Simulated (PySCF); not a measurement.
# BLYP/6-31G(d) (spherical functions) run of C4H8 (isobutene)

Aim: the energy change on altering one bond length of C4H8 (isobutene) at BLYP/6-31G* (spherical functions), from 2 runs. The job is set up through a Python script.

The results are computed with PySCF 2.14.0.

1 further run of the same task is left out (set aside as unsound or not needed).

**The experiment to reproduce.**

NIST CCCBDB quotes, for the gas: dipole moment 0.5 D.

The runs below are set against these values where they give the same quantity.

### 1 Starting point

The species is C4H8 (12 atoms), meant as a singlet with charge 0. As SMILES, `C=C(C)C`. Geometry: relaxed at PBE0-D4/def2-TZVP.

Bond lengths: C1–C2 1.329 Å, C2–C3 1.496 Å, C2–C4 1.496 Å, C1–H5 1.085 Å, C1–H6 1.085 Å, C3–H7 1.095 Å, C3–H8 1.091 Å, C3–H9 1.095 Å, C4–H10 1.095 Å, C4–H11 1.091 Å, C4–H12 1.095 Å. Some angles: C1–C2–C3 122.2°, C1–C2–C4 122.2°, C3–C2–C4 115.7°, C2–C1–H5 121.4°, C2–C1–H6 121.4°, C2–C3–H7 110.8°, C2–C3–H8 111.8°, C2–C3–H9 110.8°, C2–C4–H10 110.8°, C2–C4–H11 111.8°.

### 2 A single-point energy at BLYP/6-31G(d) (spherical functions)

Contents of job.py:

```python
# C=C(C)C
from pyscf import gto, dft

molecule = gto.M(
    atom='''
C       -0.574120       1.411480      -0.250890
C       -0.080110       0.196690      -0.034980
C        0.052960      -0.375770       1.340390
C        0.379100      -0.686080      -1.151630
H       -0.665480       1.815140      -1.253360
H       -0.904100       2.041770       0.567700
H       -0.516670      -1.306910       1.430310
H       -0.299190       0.318290       2.104310
H        1.096630      -0.627710       1.556930
H       -0.178340      -1.628870      -1.155760
H        0.254300      -0.208180      -2.123920
H        1.435040      -0.949860      -1.029100
''',
    basis='6-31g*',
    spin=0,
    max_memory=1860,
    verbose=3,
)

mf = dft.RKS(molecule, xc='blyp')
mf.grids.level = 5
mf.conv_tol = 1e-10
mf.kernel()
if not mf.converged:
    mf = mf.newton().run(mf.mo_coeff, mf.mo_occ)

e_tot = mf.e_tot
print(f'total energy: {e_tot:.8f} hartree')
```

Run with:

```bash
$ OMP_NUM_THREADS=1 python job.py
```

The program printed:

```text
converged SCF energy = -157.115816041128
total energy: -157.11581604 hartree
```

It took 17 s on 1 thread of Arm Neoverse V1, shared host; peak memory 0.37 GiB.

### 3 The distorted shape at the same level

Contents of calc.py:

```python
from pyscf import gto, dft

mol = gto.M(
    atom='''
C       -0.711887       1.676319       0.084115
C       -0.217877       0.461529       0.300025
C       -0.084807      -0.110931       1.675395
C        0.379100      -0.686080      -1.151630
H       -0.803247       2.079979      -0.918355
H       -1.041867       2.306609       0.902705
H       -0.654437      -1.042071       1.765315
H       -0.436957       0.583129       2.439315
H        0.958863      -0.362871       1.891935
H       -0.178340      -1.628870      -1.155760
H        0.254300      -0.208180      -2.123920
H        1.435040      -0.949860      -1.029100
''',
    verbose=4,
    max_memory=1860,
    basis='6-31g*',
)

calc0 = dft.RKS(mol, xc='blyp')
calc0.conv_tol = 1e-10
calc0.grids.level = 5
calc0.kernel()
if not calc0.converged:
    calc0 = calc0.newton().run(calc0.mo_coeff, calc0.mo_occ)

etot = calc0.e_tot
print(f'total energy: {etot:.8f} hartree')
```

Run with:

```bash
$ OMP_NUM_THREADS=1 python calc.py
```

The program printed:

```text
PySCF version 2.14.0

[... 84 lines left out ...]
converged SCF energy = -157.071434168095
total energy: -157.07143417 hartree
```

It took 19 s on 1 thread of Arm Neoverse V1, shared host; peak memory 0.37 GiB.

### 4 What came out

At BLYP/6-31G* (spherical functions):

| quantity | value |
| --- | --- |
| first shape: total energy | -157.11582 Eh |
| first shape: dipole moment | 0.53 D |
| first shape: HOMO energy | -5.41 eV |
| first shape: LUMO energy | 0.24 eV |
| first shape: HOMO–LUMO gap | 5.64 eV |
| distorted shape: total energy | -157.07143 Eh |
| distorted shape: dipole moment | 0.46 D |
| distorted shape: HOMO energy | -5.58 eV |
| distorted shape: LUMO energy | 0.24 eV |
| distorted shape: HOMO–LUMO gap | 5.82 eV |
| energy change with the C2–C4 bond stretched from 1.496 to 1.944 Å | 1.208 eV |

With the C2–C4 bond stretched from 1.496 to 1.944 Å the energy rises by 1.21 eV (117 kJ/mol). The first shape isn't relaxed at this level, so the change isn't measured from a minimum. Mulliken charges (first shape) run from -0.47 on C3 to +0.28 on C2; they depend strongly on the basis. Experiment gives 0.50 D for the dipole moment (NIST CCCBDB), so the computed value is 0.03 D (7 %) too high.
